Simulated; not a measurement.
# B3 (quartet): PBE, BLYP, r2SCAN, B97M-V, PBE0, B3LYP over vertical spin and charge gaps, def2-QZVPP, part 2 of 3

Gaussian basis; def2-QZVPP, all electrons in the functionals.

### 13 r2SCAN, charge 0, doublet

The input, in.yaml:

```yaml
crystal:
  periodic: [false, false, false]
  atoms:
    - {symbol: B, position_ang: [0.000000, 0.000000, 1.521500]}
    - {symbol: B, position_ang: [0.000000, 0.000000, 0.000000]}
    - {symbol: B, position_ang: [0.000000, 0.000000, -1.521500]}
basis:
  gaussian: {orbitals: "def2-QZVPP.json"}
magnetization: {spin_polarized: true, initial_magnetization: 1}
hamiltonian: {xc: {name: r2SCAN}}
```

The run is started by

```
$ dft run in.yaml --threads 1 --pin off --events-out ev --progress --plain --max-ram 2393MiB
```

The log of the run, cut to the lines that bear on the results:

```text
Functional definition: r2SCAN
  name "r2SCAN"
  cite "Furness, Kaplan, Ning, Perdew & Sun, J. Phys. Chem. Lett. 11, 8208 (2020) doi:10.1021/acs.jpclett.0c02405"
  cite "Furness, Kaplan, Ning, Perdew & Sun, J. Phys. Chem. Lett. 11, 9248 (2020) doi:10.1021/acs.jpclett.0c03077"
  parent r2scan
[...]
579 factors; their error is unknown
[...]
mean field -2019.11211711 eV, -74.2010017006 hartree, gradient 1.9e-6 eV, S^2 2.033832; 15 other end points of the search recorded, 0 dependent functions left out
reference -2019.11213679 eV, -74.2010024236 hartree; 8, 7 occupied and 163, 164 virtual orbitals, 579 factors
Total energy: -2019.11213679 eV, -74.2010024236 hartree
```

It took 58 s on 1 thread of Arm Neoverse V2, shared host; peak memory 0.39 GiB.

From the report: ⟨S²⟩ of the determinant 2.034 (pure doublet: 0.75). The determinant is far from a pure spin state, so its energy mixes those of several spin states (harmless only where they are near-degenerate, as at dissociation).

From charge 0, quartet: -5.2 kJ/mol.

### 14 r2SCAN, charge 0, sextet

in.yaml, as its differences from that of step 13:

```diff
@@ -8,3 +8,3 @@
   gaussian: {orbitals: "def2-QZVPP.json"}
-magnetization: {spin_polarized: true, initial_magnetization: 1}
+magnetization: {spin_polarized: true, initial_magnetization: 5}
 hamiltonian: {xc: {name: r2SCAN}}
```

The command is unchanged.

The log of the run, cut to the lines that bear on the results:

```text
Functional definition: r2SCAN
  name "r2SCAN"
  cite "Furness, Kaplan, Ning, Perdew & Sun, J. Phys. Chem. Lett. 11, 8208 (2020) doi:10.1021/acs.jpclett.0c02405"
  cite "Furness, Kaplan, Ning, Perdew & Sun, J. Phys. Chem. Lett. 11, 9248 (2020) doi:10.1021/acs.jpclett.0c03077"
  parent r2scan
[...]
579 factors; their error is unknown
[...]
mean field -2018.18019697 eV, -74.1667542668 hartree, gradient 2.0e-5 eV, S^2 8.753921; 2 other end points of the search recorded, 0 dependent functions left out
reference -2018.18021726 eV, -74.1667550128 hartree; 10, 5 occupied and 161, 166 virtual orbitals, 579 factors
Total energy: -2018.18021726 eV, -74.1667550128 hartree
```

Run time: 6.5 s. Hardware: 1 thread of Arm Neoverse V2, shared host; peak memory 0.26 GiB.

From the report: ⟨S²⟩ of the determinant 8.754 (pure sextet: 8.75).

From charge 0, quartet: +84.7 kJ/mol.

### 15 r2SCAN, charge 1, triplet

in.yaml, as its differences from that of step 14:

```diff
@@ -8,3 +8,4 @@
   gaussian: {orbitals: "def2-QZVPP.json"}
-magnetization: {spin_polarized: true, initial_magnetization: 5}
+total_charge: 1
+magnetization: {spin_polarized: true, initial_magnetization: 2}
 hamiltonian: {xc: {name: r2SCAN}}
```

Same command.

The log of the run, cut to the lines that bear on the results:

```text
Functional definition: r2SCAN
  name "r2SCAN"
  cite "Furness, Kaplan, Ning, Perdew & Sun, J. Phys. Chem. Lett. 11, 8208 (2020) doi:10.1021/acs.jpclett.0c02405"
  cite "Furness, Kaplan, Ning, Perdew & Sun, J. Phys. Chem. Lett. 11, 9248 (2020) doi:10.1021/acs.jpclett.0c03077"
  parent r2scan
[...]
579 factors; their error is unknown
[...]
mean field -2010.26134570 eV, -73.8757418505 hartree, gradient 4.2e-5 eV, S^2 2.983028; 15 other end points of the search recorded, 0 dependent functions left out
reference -2010.26136218 eV, -73.8757424561 hartree; 8, 6 occupied and 163, 165 virtual orbitals, 579 factors
Total energy: -2010.26136218 eV, -73.8757424561 hartree
```

Wall time 39 s (1 thread of Arm Neoverse V2, shared host); peak memory 0.39 GiB.

From the report: ⟨S²⟩ of the determinant 2.983 (pure triplet: 2.00). The determinant is far from a pure spin state, so its energy mixes those of several spin states (harmless only where they are near-degenerate, as at dissociation).

From charge 0, quartet: +848.8 kJ/mol.

### 16 r2SCAN, charge 1, quintet

in.yaml, as its differences from that of step 15:

```diff
@@ -9,3 +9,3 @@
 total_charge: 1
-magnetization: {spin_polarized: true, initial_magnetization: 2}
+magnetization: {spin_polarized: true, initial_magnetization: 4}
 hamiltonian: {xc: {name: r2SCAN}}
```

Same command.

The log of the run, cut to the lines that bear on the results:

```text
Functional definition: r2SCAN
  name "r2SCAN"
  cite "Furness, Kaplan, Ning, Perdew & Sun, J. Phys. Chem. Lett. 11, 8208 (2020) doi:10.1021/acs.jpclett.0c02405"
  cite "Furness, Kaplan, Ning, Perdew & Sun, J. Phys. Chem. Lett. 11, 9248 (2020) doi:10.1021/acs.jpclett.0c03077"
  parent r2scan
[...]
579 factors; their error is unknown
[...]
mean field -2010.63810646 eV, -73.8895875530 hartree, gradient 3.2e-5 eV, S^2 6.004395; 0 other end points of the search recorded, 0 dependent functions left out
reference -2010.63812322 eV, -73.8895881689 hartree; 9, 5 occupied and 162, 166 virtual orbitals, 579 factors
Total energy: -2010.63812322 eV, -73.8895881689 hartree
```

Run time: 4.3 s. Hardware: 1 thread of Arm Neoverse V2, shared host; peak memory 0.26 GiB.

From the report: ⟨S²⟩ of the determinant 6.004 (pure quintet: 6.00).

From charge 0, quartet: +812.4 kJ/mol.

### 17 B97M-V, charge 0, quartet

in.yaml, as its differences from that of step 16:

```diff
@@ -8,4 +8,3 @@
   gaussian: {orbitals: "def2-QZVPP.json"}
-total_charge: 1
-magnetization: {spin_polarized: true, initial_magnetization: 4}
-hamiltonian: {xc: {name: r2SCAN}}
+magnetization: {spin_polarized: true, initial_magnetization: 3}
+hamiltonian: {xc: {name: B97M-V}}
```

Launched as before.

The log of the run, cut to the lines that bear on the results:

```text
Functional definition: B97M-V
  name "B97M-V"
  cite "Mardirossian & Head-Gordon, J. Chem. Phys. 142, 074111 (2015) doi:10.1063/1.4907719"
  cite "Becke, J. Chem. Phys. 107, 8554 (1997) doi:10.1063/1.475007"
  cite "Vydrov & Van Voorhis, J. Chem. Phys. 133, 244103 (2010) doi:10.1063/1.3521275"
  # Of w^i u^j: cxij and so on, Table III.
[...]
  gx(w, u) = cx00 + cx01*u + cx02*u^2 + (cx10 + cx11*u)*w
[...]
  gos(w, u) = cos00 + cos01*u + cos03*u^3 + cos10*w + cos32*w^3*u^2
[...]
      + integral(e_c_pw_mod_opposite_spin*gos(b97_w_opposite, b97_u_opposite)) + vv10(b, c)
579 factors; their error is unknown
[...]
mean field -2021.24151250 eV, -74.2792555375 hartree, gradient 5.1e-6 eV, S^2 3.760050; 12 other end points of the search recorded, 0 dependent functions left out
reference -2021.24157238 eV, -74.2792577383 hartree; 9, 6 occupied and 162, 165 virtual orbitals, 579 factors
Total energy: -2021.24157238 eV, -74.2792577383 hartree
```

Run time: 50 s. Hardware: 1 thread of Arm Neoverse V2, shared host; peak memory 0.4 GiB.

From the report: ⟨S²⟩ of the determinant 3.760 (pure quartet: 3.75).

### 18 B97M-V, charge 0, doublet

in.yaml, as its differences from that of step 17:

```diff
@@ -8,3 +8,3 @@
   gaussian: {orbitals: "def2-QZVPP.json"}
-magnetization: {spin_polarized: true, initial_magnetization: 3}
+magnetization: {spin_polarized: true, initial_magnetization: 1}
 hamiltonian: {xc: {name: B97M-V}}
```

Launched as before.

The log of the run, cut to the lines that bear on the results:

```text
Functional definition: B97M-V
  name "B97M-V"
  cite "Mardirossian & Head-Gordon, J. Chem. Phys. 142, 074111 (2015) doi:10.1063/1.4907719"
  cite "Becke, J. Chem. Phys. 107, 8554 (1997) doi:10.1063/1.475007"
  cite "Vydrov & Van Voorhis, J. Chem. Phys. 133, 244103 (2010) doi:10.1063/1.3521275"
  # Of w^i u^j: cxij and so on, Table III.
[...]
  gx(w, u) = cx00 + cx01*u + cx02*u^2 + (cx10 + cx11*u)*w
[...]
  gos(w, u) = cos00 + cos01*u + cos03*u^3 + cos10*w + cos32*w^3*u^2
[...]
      + integral(e_c_pw_mod_opposite_spin*gos(b97_w_opposite, b97_u_opposite)) + vv10(b, c)
579 factors; their error is unknown
[...]
mean field -2021.25363320 eV, -74.2797009651 hartree, gradient 4.9e-6 eV, S^2 1.902906; 19 other end points of the search recorded, 0 dependent functions left out
reference -2021.25369405 eV, -74.2797032012 hartree; 8, 7 occupied and 163, 164 virtual orbitals, 579 factors
Total energy: -2021.25369405 eV, -74.2797032012 hartree
```

Run time: 82 s. Hardware: 1 thread of Arm Neoverse V2, shared host; peak memory 0.43 GiB.

From the report: ⟨S²⟩ of the determinant 1.903 (pure doublet: 0.75). The determinant is far from a pure spin state, so its energy mixes those of several spin states (harmless only where they are near-degenerate, as at dissociation).

From charge 0, quartet: -1.2 kJ/mol.

### 19 B97M-V, charge 0, sextet

in.yaml, as its differences from that of step 18:

```diff
@@ -8,3 +8,3 @@
   gaussian: {orbitals: "def2-QZVPP.json"}
-magnetization: {spin_polarized: true, initial_magnetization: 1}
+magnetization: {spin_polarized: true, initial_magnetization: 5}
 hamiltonian: {xc: {name: B97M-V}}
```

Launched as before.

The log of the run, cut to the lines that bear on the results:

```text
Functional definition: B97M-V
  name "B97M-V"
  cite "Mardirossian & Head-Gordon, J. Chem. Phys. 142, 074111 (2015) doi:10.1063/1.4907719"
  cite "Becke, J. Chem. Phys. 107, 8554 (1997) doi:10.1063/1.475007"
  cite "Vydrov & Van Voorhis, J. Chem. Phys. 133, 244103 (2010) doi:10.1063/1.3521275"
  # Of w^i u^j: cxij and so on, Table III.
[...]
  gx(w, u) = cx00 + cx01*u + cx02*u^2 + (cx10 + cx11*u)*w
[...]
  gos(w, u) = cos00 + cos01*u + cos03*u^3 + cos10*w + cos32*w^3*u^2
[...]
      + integral(e_c_pw_mod_opposite_spin*gos(b97_w_opposite, b97_u_opposite)) + vv10(b, c)
579 factors; their error is unknown
[...]
mean field -2020.25580630 eV, -74.2430315031 hartree, gradient 6.1e-5 eV, S^2 8.754093; 1 other end points of the search recorded, 0 dependent functions left out
reference -2020.25587136 eV, -74.2430338939 hartree; 10, 5 occupied and 161, 166 virtual orbitals, 579 factors
Total energy: -2020.25587136 eV, -74.2430338939 hartree
```

Run time: 10 s. Hardware: 1 thread of Arm Neoverse V2, shared host; peak memory 0.3 GiB.

From the report: ⟨S²⟩ of the determinant 8.754 (pure sextet: 8.75).

From charge 0, quartet: +95.1 kJ/mol.

### 20 B97M-V, charge 1, triplet

in.yaml, as its differences from that of step 19:

```diff
@@ -8,3 +8,4 @@
   gaussian: {orbitals: "def2-QZVPP.json"}
-magnetization: {spin_polarized: true, initial_magnetization: 5}
+total_charge: 1
+magnetization: {spin_polarized: true, initial_magnetization: 2}
 hamiltonian: {xc: {name: B97M-V}}
```

The command is unchanged.

The log of the run, cut to the lines that bear on the results:

```text
Functional definition: B97M-V
  name "B97M-V"
  cite "Mardirossian & Head-Gordon, J. Chem. Phys. 142, 074111 (2015) doi:10.1063/1.4907719"
  cite "Becke, J. Chem. Phys. 107, 8554 (1997) doi:10.1063/1.475007"
  cite "Vydrov & Van Voorhis, J. Chem. Phys. 133, 244103 (2010) doi:10.1063/1.3521275"
  # Of w^i u^j: cxij and so on, Table III.
[...]
  gx(w, u) = cx00 + cx01*u + cx02*u^2 + (cx10 + cx11*u)*w
[...]
  gos(w, u) = cos00 + cos01*u + cos03*u^3 + cos10*w + cos32*w^3*u^2
[...]
      + integral(e_c_pw_mod_opposite_spin*gos(b97_w_opposite, b97_u_opposite)) + vv10(b, c)
579 factors; their error is unknown
[...]
mean field -2012.39184602 eV, -73.9540362929 hartree, gradient 6.2e-6 eV, S^2 2.940103; 14 other end points of the search recorded, 0 dependent functions left out
reference -2012.39191628 eV, -73.9540388751 hartree; 8, 6 occupied and 163, 165 virtual orbitals, 579 factors
Total energy: -2012.39191628 eV, -73.9540388751 hartree
```

Wall time 77 s (1 thread of Arm Neoverse V2, shared host); peak memory 0.43 GiB.

From the report: ⟨S²⟩ of the determinant 2.940 (pure triplet: 2.00). The determinant is far from a pure spin state, so its energy mixes those of several spin states (harmless only where they are near-degenerate, as at dissociation).

From charge 0, quartet: +853.9 kJ/mol.

### 21 B97M-V, charge 1, quintet

in.yaml, as its differences from that of step 20:

```diff
@@ -9,3 +9,3 @@
 total_charge: 1
-magnetization: {spin_polarized: true, initial_magnetization: 2}
+magnetization: {spin_polarized: true, initial_magnetization: 4}
 hamiltonian: {xc: {name: B97M-V}}
```

Same command.

The log of the run, cut to the lines that bear on the results:

```text
Functional definition: B97M-V
  name "B97M-V"
  cite "Mardirossian & Head-Gordon, J. Chem. Phys. 142, 074111 (2015) doi:10.1063/1.4907719"
  cite "Becke, J. Chem. Phys. 107, 8554 (1997) doi:10.1063/1.475007"
  cite "Vydrov & Van Voorhis, J. Chem. Phys. 133, 244103 (2010) doi:10.1063/1.3521275"
  # Of w^i u^j: cxij and so on, Table III.
[...]
  gx(w, u) = cx00 + cx01*u + cx02*u^2 + (cx10 + cx11*u)*w
[...]
  gos(w, u) = cos00 + cos01*u + cos03*u^3 + cos10*w + cos32*w^3*u^2
[...]
      + integral(e_c_pw_mod_opposite_spin*gos(b97_w_opposite, b97_u_opposite)) + vv10(b, c)
579 factors; their error is unknown
[...]
mean field -2012.84062096 eV, -73.9705284680 hartree, gradient 6.3e-5 eV, S^2 6.003003; 0 other end points of the search recorded, 0 dependent functions left out
reference -2012.84069503 eV, -73.9705311900 hartree; 9, 5 occupied and 162, 166 virtual orbitals, 579 factors
Total energy: -2012.84069503 eV, -73.9705311900 hartree
```

Wall time 7.5 s (1 thread of Arm Neoverse V2, shared host); peak memory 0.3 GiB.

From the report: ⟨S²⟩ of the determinant 6.003 (pure quintet: 6.00).

From charge 0, quartet: +810.6 kJ/mol.

### 22 PBE0, charge 0, quartet

in.yaml, as its differences from that of step 21:

```diff
@@ -8,4 +8,4 @@
   gaussian: {orbitals: "def2-QZVPP.json"}
-total_charge: 1
-magnetization: {spin_polarized: true, initial_magnetization: 4}
-hamiltonian: {xc: {name: B97M-V}}
+magnetization: {spin_polarized: true, initial_magnetization: 3}
+hamiltonian: {xc: {name: PBE0}}
+output: {orbitals: {seedname: orbitals}}
```

Same command.

The log of the run, cut to the lines that bear on the results:

```text
Functional definition: PBE0
  name "PBE0"
  cite "Adamo & Barone, J. Chem. Phys. 110, 6158 (1999) doi:10.1063/1.478522"
  cite "Perdew, Burke & Ernzerhof, Phys. Rev. Lett. 77, 3865 (1996) doi:10.1103/PhysRevLett.77.3865"
  parent pbe
[...]
579 factors; their error is unknown
[...]
mean field -2017.16065292 eV, -74.1292867141 hartree, gradient 1.5e-5 eV, S^2 3.757099; 3 other end points of the search recorded, 0 dependent functions left out
reference -2017.16068436 eV, -74.1292878697 hartree; 9, 6 occupied and 162, 165 virtual orbitals, 579 factors
Total energy: -2017.16068436 eV, -74.1292878697 hartree
```

Wall time 7 s (1 thread of Arm Neoverse V2, shared host); peak memory 0.32 GiB.

From the report: ⟨S²⟩ of the determinant 3.757 (pure quartet: 3.75).

(Continued in part 3 of 3.)
